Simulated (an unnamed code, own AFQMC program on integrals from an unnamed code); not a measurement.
# BSiH2 (doublet): AFQMC on the coupled-cluster ladder at distance Si1–B2 = 2.736 Å, cc-pVDZ

Aim: compute BSiH2 (doublet) with auxiliary-field quantum Monte Carlo on the same integrals as coupled cluster, and set the energies side by side.

Program: unnamed code, Gaussian basis, and an in-house AFQMC program on its integrals; all values are calculated. Level of theory: cc-pVDZ, frozen cores. These are calculated values, not measurements.

To be run: PBE (unrestricted); r2SCAN (unrestricted); PBE0 (unrestricted); B3LYP (unrestricted); wB97M-V (unrestricted); B2PLYP (unrestricted); CCSD(T) on UHF; CCSDT(Q) on UHF; Phaseless AFQMC, single-determinant trial on UHF.

3 further runs of the same task are left out: 3 that didn't finish.

### Step 1. What is computed

The geometry derives from a PBE0/def2-TZVP stationary point (not a proven minimum). One bond is set to the value named and the two fragments are kept rigid.

4 atoms, charge 0, spin multiplicity 2.

Atoms are counted from 1 here; the program's logs count them from 0.

Bond lengths: Si1–H3 1.501 Å, Si1–H4 1.501 Å. Angles: H3–Si1–H4 107.0°.

### Step 2. PBE (unrestricted)

File in.yaml:

```yaml
crystal:
  periodic: [false, false, false]
  atoms:
    - {symbol: Si, position_ang: [-0.103351, 0.000001, 0.700150]}
    - {symbol: B, position_ang: [0.139565, -0.000002, -2.025045]}
    - {symbol: H, position_ang: [0.691424, -1.206838, 1.105568]}
    - {symbol: H, position_ang: [0.691425, 1.206839, 1.105566]}
basis:
  gaussian: {orbitals: cc-pVDZ}
magnetization: {spin_polarized: true, initial_magnetization: 1}
hamiltonian: {xc: {name: PBE}}
output: {orbitals: {seedname: orbitals}}
```

The run is started by

```
dft run in.yaml --threads 1 --pin off --events-out ev --progress --plain --max-ram 1382MiB
```

The log of the run:

```text
Functional definition: PBE
  name "PBE"
  cite "Perdew, Burke & Ernzerhof, Phys. Rev. Lett. 77, 3865 (1996) doi:10.1103/PhysRevLett.77.3865"
  parent pbe
  parameter kappa = 0.804
  parameter beta = 0.06672455060314922
  exchange = pbe_x(kappa = kappa, mu = beta*pi^2/3)
  correlation = pbe_c(beta = beta)
508 factors; their error is unknown
mean field evaluation 1: about -8572.8777 eV, gradient 1.2e1 eV
mean field evaluation 2: about -8489.7042 eV, gradient 8.5e1 eV
mean field evaluation 4: about -8574.5503 eV, gradient 3.0e0 eV
mean field evaluation 8: about -8574.6678 eV, gradient 8.8e-2 eV
mean field evaluation 16: about -8574.6496 eV, gradient 6.9e-4 eV
mean field evaluation 32: about -8573.7075 eV, gradient 1.1e-1 eV
mean field evaluation 64: about -8572.5685 eV, gradient 7.9e0 eV
mean field evaluation 96: about -8572.6404 eV, gradient 3.3e0 eV
mean field -8574.64960945 eV, -315.1125610409 hartree, gradient 2.7e-5 eV, S^2 0.824122; 9 other end points of the search recorded, 0 dependent functions left out
reference -8574.64964235 eV, -315.1125622502 hartree; 11, 10 occupied and 31, 32 virtual orbitals, 508 factors
Total energy: -8574.64964235 eV, -315.1125622502 hartree
```

Run time: 1.7 s. Hardware: 1 thread of AMD EPYC 9R45 (Zen 5), shared host.

From the report: ⟨S²⟩ of the determinant 0.824 (pure doublet: 0.75).

### Step 3. r2SCAN (unrestricted)

Changes to in.yaml since step 2:

```diff
@@ -10,3 +10,2 @@
 magnetization: {spin_polarized: true, initial_magnetization: 1}
-hamiltonian: {xc: {name: PBE}}
-output: {orbitals: {seedname: orbitals}}
+hamiltonian: {xc: {name: r2SCAN}}
```

Same command.

The log of the run:

```text
Functional definition: r2SCAN
  name "r2SCAN"
  cite "Furness, Kaplan, Ning, Perdew & Sun, J. Phys. Chem. Lett. 11, 8208 (2020) doi:10.1021/acs.jpclett.0c02405"
  cite "Furness, Kaplan, Ning, Perdew & Sun, J. Phys. Chem. Lett. 11, 9248 (2020) doi:10.1021/acs.jpclett.0c03077"
  parent r2scan
  parameter k0 = 0.174
  parameter k1 = 0.065
  parameter a1 = 4.9479
  exchange = r2scan_x(k0 = k0, k1 = k1, a1 = a1)
  correlation = r2scan_c
508 factors; their error is unknown
mean field evaluation 1: about -8576.8956 eV, gradient 1.1e1 eV
mean field evaluation 2: about -8526.2042 eV, gradient 7.6e1 eV
mean field evaluation 4: about -8578.5287 eV, gradient 2.3e0 eV
mean field evaluation 8: about -8578.6467 eV, gradient 2.5e-1 eV
mean field evaluation 16: about -8578.6322 eV, gradient 2.0e-3 eV
mean field evaluation 32: about -8577.3748 eV, gradient 3.4e0 eV
mean field -8578.63222710 eV, -315.2589195401 hartree, gradient 4.9e-6 eV, S^2 0.932377; 7 other end points of the search recorded, 0 dependent functions left out
reference -8578.63223771 eV, -315.2589199299 hartree; 11, 10 occupied and 31, 32 virtual orbitals, 508 factors
Total energy: -8578.63223771 eV, -315.2589199299 hartree
```

It took 2.4 s on 1 thread of AMD EPYC 9R45 (Zen 5), shared host.

From the report: ⟨S²⟩ of the determinant 0.932 (pure doublet: 0.75).

### Step 4. PBE0 (unrestricted)

Changes to in.yaml since step 3:

```diff
@@ -10,2 +10,3 @@
 magnetization: {spin_polarized: true, initial_magnetization: 1}
-hamiltonian: {xc: {name: r2SCAN}}
+hamiltonian: {xc: {name: PBE0}}
+output: {orbitals: {seedname: orbitals}}
```

Same command.

The log of the run, shortened:

```text
Functional definition: PBE0
  name "PBE0"
  cite "Adamo & Barone, J. Chem. Phys. 110, 6158 (1999) doi:10.1063/1.478522"
  cite "Perdew, Burke & Ernzerhof, Phys. Rev. Lett. 77, 3865 (1996) doi:10.1103/PhysRevLett.77.3865"
  parent pbe
[...]
404 factors; integrals over basis functions are off by at most 1.1e-3 eV
[...]
mean field -8575.49472607 eV, -315.1436185040 hartree, gradient 2.0e-5 eV, S^2 0.890440; 5 other end points of the search recorded, 0 dependent functions left out
reference -8575.49475081 eV, -315.1436194130 hartree; 11, 10 occupied and 31, 32 virtual orbitals, 404 factors
Total energy: -8575.49475081 eV, -315.1436194130 hartree
```

Run time: 0.81 s. Hardware: 1 thread of AMD EPYC 9R45 (Zen 5), shared host.

From the report: ⟨S²⟩ of the determinant 0.890 (pure doublet: 0.75).

### Step 5. B3LYP (unrestricted)

Changes to in.yaml since step 4:

```diff
@@ -10,3 +10,2 @@
 magnetization: {spin_polarized: true, initial_magnetization: 1}
-hamiltonian: {xc: {name: PBE0}}
-output: {orbitals: {seedname: orbitals}}
+hamiltonian: {xc: {name: B3LYP}}
```

Same command.

The log of the run, shortened:

```text
Functional definition: B3LYP
  name "B3LYP"
  cite "Stephens, Devlin, Chabalowski & Frisch, J. Phys. Chem. 98, 11623 (1994) doi:10.1021/j100096a001"
  cite "Becke, Phys. Rev. A 38, 3098 (1988) doi:10.1103/PhysRevA.38.3098"
  cite "Lee, Yang & Parr, Phys. Rev. B 37, 785 (1988) doi:10.1103/PhysRevB.37.785"
  cite "Vosko, Wilk & Nusair, Can. J. Phys. 58, 1200 (1980) doi:10.1139/p80-159"
[...]
404 factors; integrals over basis functions are off by at most 1.1e-3 eV
[...]
mean field -8580.69051557 eV, -315.3345602461 hartree, gradient 2.1e-5 eV, S^2 0.842797; 3 other end points of the search recorded, 0 dependent functions left out
reference -8580.69073571 eV, -315.3345683362 hartree; 11, 10 occupied and 31, 32 virtual orbitals, 404 factors
Total energy: -8580.69073571 eV, -315.3345683362 hartree
```

Wall time 0.66 s (1 thread of AMD EPYC 9R45 (Zen 5), shared host).

From the report: ⟨S²⟩ of the determinant 0.843 (pure doublet: 0.75).

### Step 6. wB97M-V (unrestricted)

Changes to in.yaml since step 5:

```diff
@@ -10,2 +10,3 @@
 magnetization: {spin_polarized: true, initial_magnetization: 1}
-hamiltonian: {xc: {name: B3LYP}}
+hamiltonian: {xc: {name: wB97M-V}}
+output: {orbitals: {seedname: orbitals}}
```

The command is unchanged.

The log of the run, shortened:

```text
Functional definition: wB97M-V
  name "wB97M-V"
  cite "Mardirossian & Head-Gordon, J. Chem. Phys. 144, 214110 (2016) doi:10.1063/1.4952647"
  cite "Becke, J. Chem. Phys. 107, 8554 (1997) doi:10.1063/1.475007"
  cite "Vydrov & Van Voorhis, J. Chem. Phys. 133, 244103 (2010) doi:10.1063/1.3521275"
  # Of w^i u^j: cxij and so on, Table III.
[...]
  gx(w, u) = 1 - cx + cx01*u + cx10*w
  gss(w, u) = css00 + css04*u^4 + css10*w + css20*w^2 + css43*w^4*u^3
  gos(w, u) = cos00 + cos10*w + (cos20 + cos21*u)*w^2 + (cos60 + cos61*u)*w^6
[...]
      + integral(e_c_pw_mod_opposite_spin*gos(b97_w_opposite, b97_u_opposite)) + vv10(b, c)
404 factors; integrals over basis functions are off by at most 1.1e-3 eV
149 factors; integrals over basis functions are off by at most 1.1e-5 eV
[...]
mean field -8578.74351067 eV, -315.2630091360 hartree, gradient 3.6e-5 eV, S^2 0.796106; 5 other end points of the search recorded, 0 dependent functions left out
reference -8578.74354633 eV, -315.2630104465 hartree; 11, 10 occupied and 31, 32 virtual orbitals, 404 factors
Total energy: -8578.74354633 eV, -315.2630104465 hartree
```

It took 2.6 s on 1 thread of AMD EPYC 9R45 (Zen 5), shared host.

From the report: ⟨S²⟩ of the determinant 0.796 (pure doublet: 0.75).

### Step 7. B2PLYP (unrestricted)

Changes to in.yaml since step 6:

```diff
@@ -10,3 +10,3 @@
 magnetization: {spin_polarized: true, initial_magnetization: 1}
-hamiltonian: {xc: {name: wB97M-V}}
-output: {orbitals: {seedname: orbitals}}
+hamiltonian: {xc: {name: B2PLYP}}
+correlation: {electrons: outside_noble_gas}
```

The command is unchanged.

The log of the run, shortened:

```text
Functional definition: B2PLYP
  name "B2PLYP"
  cite "Grimme, J. Chem. Phys. 124, 034108 (2006) doi:10.1063/1.2148954"
  cite "Becke, Phys. Rev. A 38, 3098 (1988) doi:10.1103/PhysRevA.38.3098"
  cite "Lee, Yang & Parr, Phys. Rev. B 37, 785 (1988) doi:10.1103/PhysRevB.37.785"
[...]
404 factors; integrals over basis functions are off by at most 1.1e-3 eV
[...]
mean field -8574.23338136 eV, -315.0972649409 hartree, gradient 3.3e-6 eV, S^2 0.933470; 7 other end points of the search recorded, 0 dependent functions left out
6 core orbitals not correlated: weight in the atoms' cores, before any rotation towards them, 1.000 or more for the frozen orbitals, at most 0.000 for the correlated occupied ones
reference -8574.23352128 eV, -315.0972700827 hartree; 5, 4 occupied and 31, 32 virtual orbitals, 404 factors
second order -4.76609704 eV of doubles, -0.00000000 eV of singles
Total energy: -8575.52036748 eV, -315.1445608083 hartree
```

Run time: 1.4 s. Hardware: 1 thread of AMD EPYC 9R45 (Zen 5), shared host.

From the report: ⟨S²⟩ of the determinant 0.933 (pure doublet: 0.75).

### Step 8. CCSD(T) on UHF

Changes to in.yaml since step 7:

```diff
@@ -10,3 +10,2 @@
 magnetization: {spin_polarized: true, initial_magnetization: 1}
-hamiltonian: {xc: {name: B2PLYP}}
-correlation: {electrons: outside_noble_gas}
+correlation: {method: ccsd_t, electrons: outside_noble_gas, hamiltonian_folder: ham}
```

Launched as before.

The log of the run, shortened:

```text
Functional definition: HF
  name "HF"
  cite "Fock, Z. Phys. 61, 126 (1930) doi:10.1007/BF01340294"
  parent pbe
[...]
404 factors; integrals over basis functions are off by at most 1.1e-3 eV
[...]
mean field -8560.04103171 eV, -314.5757057110 hartree, gradient 1.8e-6 eV, S^2 1.137219; 21 other end points of the search recorded, 0 dependent functions left out
determinant -8560.04103171 eV, -314.5757057110 hartree, with singles and doubles -8564.89598697 eV, -314.7541220261 hartree
determinant -8559.73381043 eV, -314.5644155372 hartree, with singles and doubles -8564.37554727 eV, -314.7349962200 hartree
determinant -8559.65186485 eV, -314.5614040928 hartree, with singles and doubles -8564.08554987 eV, -314.7243390120 hartree
determinant -8559.60169420 eV, -314.5595603556 hartree, with singles and doubles -8564.69948336 eV, -314.7469006516 hartree
[...]
determinant -8560.04103171 eV, -314.5757057110 hartree, with singles and doubles -8564.92463510 eV, -314.7551748254 hartree
determinant -8559.73381043 eV, -314.5644155372 hartree, with singles and doubles -8564.56424294 eV, -314.7419306577 hartree
determinant -8559.60169420 eV, -314.5595603556 hartree, with singles and doubles -8564.81713704 eV, -314.7512243448 hartree
6 core orbitals not correlated: weight in the atoms' cores, before any rotation towards them, 1.000 or more for the frozen orbitals, at most 0.000 for the correlated occupied ones
reference -8560.04103171 eV, -314.5757057110 hartree; 5, 4 occupied and 31, 32 virtual orbitals, 404 factors
second order -3.41359225 eV of doubles, -0.00000000 eV of singles
cycle   1  -4.88359802 eV  change    5.4e-6 eV  update   4.6e-6
[...]
cycle   3  -4.88358482 eV  change    5.9e-6 eV  update   2.8e-6
perturbative correction -0.17033682 eV, -0.0062597627 hartree
Total energy: -8565.09495335 eV, -314.7614339056 hartree
```

Wall time 3.3 s (1 thread of AMD EPYC 9R45 (Zen 5), shared host).

From the report: ⟨S²⟩ of the determinant 1.137 (pure doublet: 0.75); correlation -5.0539 eV; T1 0.074; largest double amplitude 0.11.

This run also writes the integrals to the folder ham.

### Step 9. CCSDT(Q) on UHF

Changes to in.yaml since step 8:

```diff
@@ -10,2 +10,2 @@
 magnetization: {spin_polarized: true, initial_magnetization: 1}
-correlation: {method: ccsd_t, electrons: outside_noble_gas, hamiltonian_folder: ham}
+correlation: {method: ccsdt_q, electrons: outside_noble_gas}
```

Same command.

The log of the run, shortened:

```text
Functional definition: HF
  name "HF"
  cite "Fock, Z. Phys. 61, 126 (1930) doi:10.1007/BF01340294"
  parent pbe
[...]
787 factors; integrals over basis functions are off by at most 1.5e-7 eV
[...]
mean field -8560.04105380 eV, -314.5757065231 hartree, gradient 2.5e-6 eV, S^2 1.137223; 20 other end points of the search recorded, 0 dependent functions left out
determinant -8560.04105380 eV, -314.5757065231 hartree, with singles and doubles -8564.89600226 eV, -314.7541225880 hartree
determinant -8559.73384031 eV, -314.5644166353 hartree, with singles and doubles -8564.37557154 eV, -314.7349971119 hartree
determinant -8559.65189592 eV, -314.5614052346 hartree, with singles and doubles -8564.08558040 eV, -314.7243401342 hartree
determinant -8559.60171934 eV, -314.5595612791 hartree, with singles and doubles -8564.69950877 eV, -314.7469015855 hartree
[...]
determinant -8560.04105380 eV, -314.5757065231 hartree, with singles and doubles -8564.92465137 eV, -314.7551754233 hartree
determinant -8559.73384031 eV, -314.5644166353 hartree, with singles and doubles -8564.56426585 eV, -314.7419314997 hartree
determinant -8559.60171934 eV, -314.5595612791 hartree, with singles and doubles -8564.81715730 eV, -314.7512250891 hartree
6 core orbitals not correlated: weight in the atoms' cores, before any rotation towards them, 1.000 or more for the frozen orbitals, at most 0.000 for the correlated occupied ones
reference -8560.04105380 eV, -314.5757065231 hartree; 5, 4 occupied and 31, 32 virtual orbitals, 787 factors
second order -3.41361830 eV of doubles, -0.00000000 eV of singles
cycle   1  -4.21455079 eV  change   -8.0e-1 eV  update   1.0e-1
[...]
cycle  39  -5.12719983 eV  change   -2.4e-7 eV  update   2.1e-7
perturbative correction -0.01620613 eV, -0.0005955642 hartree
Total energy: -8565.18445976 eV, -314.7647232058 hartree
```

It took 13 s on 1 thread of AMD EPYC 9R45 (Zen 5), shared host; peak memory 0.27 GiB.

From the report: ⟨S²⟩ of the determinant 1.137 (pure doublet: 0.75); correlation -5.1434 eV; T1 0.079; largest double amplitude 0.14.

### Step 10. Phaseless AFQMC, single-determinant trial on UHF

It reads the integrals that the CCSD(T) run on this determinant wrote.

The run is started by

```
afqmc ham --method phaseless --trial hf --walkers 120 --populations 1 --least-time 40 --time-step 0.005 --steps-per-block 20 --equilibration-blocks 160 --max-blocks 600 --target-error 0.00216 --factor-cut 1e-05 --start spin_pure --seed 8396 --taylor-order 6
```

The log of the run:

```text
orbitals 36  electrons 5 4  factors 260 of 404
reference energy -314.57570571 Eh
CCSD correlation -0.17946769 Eh in 25 cycles, weight of the determinant in the CISD state 0.7686
energy of the start -314.580047 Eh
 block  time / (1/Eh)  mean weight  energy / Eh
     1     0.100  0.9989  -314.604489
     2     0.200  1.0006  -314.622456
     3     0.300  1.0019  -314.638786
     4     0.400  1.0010  -314.660010
     5     0.500  0.9999  -314.675504
     6     0.600  1.0012  -314.683091
     7     0.700  1.0000  -314.690658
     8     0.800  1.0014  -314.701986
     9     0.900  0.9997  -314.717046
    10     1.000  1.0004  -314.731430
    15     1.500  0.9993  -314.735446
    29     2.900  0.9993  -314.745387
    43     4.300  1.0001  -314.755874
    57     5.700  1.0016  -314.783346
    71     7.100  0.9999  -314.779429
    85     8.500  0.9994  -314.750185
    99     9.900  0.9997  -314.758455
   113    11.300  1.0000  -314.752374
   127    12.700  1.0000  -314.748399
   141    14.100  0.9998  -314.744800
   155    15.500  1.0000  -314.749655
   169    16.900  1.0006  -314.759805
   183    18.300  1.0013  -314.744721
   197    19.700  0.9992  -314.760333
   211    21.100  1.0001  -314.754314
   225    22.500  0.9979  -314.760651
   239    23.900  1.0000  -314.757375
   253    25.300  1.0003  -314.765862
   267    26.700  0.9998  -314.748153
   281    28.100  0.9985  -314.750059
   295    29.500  1.0008  -314.773603
   309    30.900  0.9993  -314.777310
   323    32.300  0.9998  -314.769417
   337    33.700  1.0009  -314.765498
   351    35.100  1.0010  -314.741246
   365    36.500  0.9998  -314.765147
   379    37.900  1.0014  -314.766954
   393    39.300  0.9985  -314.762605
   407    40.700  0.9993  -314.774105
   421    42.100  0.9997  -314.776918
   435    43.500  1.0007  -314.763811
   449    44.900  0.9977  -314.769398
   463    46.300  0.9990  -314.782506
   477    47.700  0.9988  -314.772709
   491    49.100  0.9998  -314.755843
   505    50.500  1.0004  -314.771629
   519    51.900  1.0005  -314.759007
   533    53.300  0.9997  -314.752150
   547    54.700  1.0003  -314.772562
blocks merged  error / Eh  count
     1  0.000533  400
     2  0.000700  200
     4  0.000940  100
     8  0.001150  50
    16  0.001386  25
    32  0.001420  12
energy -314.762355 +/- 0.001386 Eh
```

Energy -8565.1200 ± 0.0377 eV. Caveats: constraint bias not in the error.

### Step 11. AFQMC on the ladder

On the UHF determinant, counted from CCSDT(Q) (a yardstick, not exact):

| level | energy (eV) | from CCSDT(Q) (kJ/mol) | statistical error (kJ/mol) |
| --- | --- | --- | --- |
| HF | -8560.0410 | +496.3 |  |
| MP2 | -8563.4546 | +166.9 |  |
| CCSD | -8564.9246 | +25.1 |  |
| CCSD(T) | -8565.0950 | +8.6 |  |
| CCSDT(Q) | -8565.1845 | 0.0 |  |
| Phaseless AFQMC, single-determinant trial, step 0.005, 120 walkers | -8565.1200 | +6.2 | 3.6 |

The functionals' totals stand on their own zeros and serve differences with other points: PBE -8574.650 eV; r2SCAN -8578.632 eV; PBE0 -8575.495 eV; B3LYP -8580.691 eV; wB97M-V -8578.744 eV; B2PLYP -8575.520 eV.

### Step 12. What came out

| quantity | value |
| --- | --- |
| CCSD(T) on UHF from CCSDT(Q) | +8.6 kJ/mol |
| Phaseless AFQMC, single-determinant trial on UHF from CCSDT(Q) | +6.2 ± 3.6 kJ/mol |

Error bars are statistical and leave out the constraint, the time step and what remains of the start.
